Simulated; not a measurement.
### Question
BN (zinc blende, space group No. 216) is relaxed with PBEsol (plane waves, PAW). What lattice parameters of the conventional cell result?

### Answer
a = 3.605 Å.

### Question
Is it a metal or does it have a gap at this level?

### Answer
A gap of 4.29 eV, indirect.

Measured, for comparison: gap (eV) 6.20 [room temperature; 300 K; as given in arXiv:1206.3780] against 4.29; HSE06 5.79; a (Å) 3.593 [static lattice; 0 K; as given in Tamar Goldzak, Xiao Wang, Hong-Zhou Ye et al., The Journal of Chemical Physics (2022), arXiv:2208.04865] against 3.605. The calculation is for a static lattice.

Space group F-43m (zinc blende). The PBEsol relaxation kept the symmetry of its start.

Potentials: the earlier of the program's two PAW sets. The files were generated under PBE; for other functionals the program regenerates the frozen cores, and for LDA and PBEsol the local potential too.
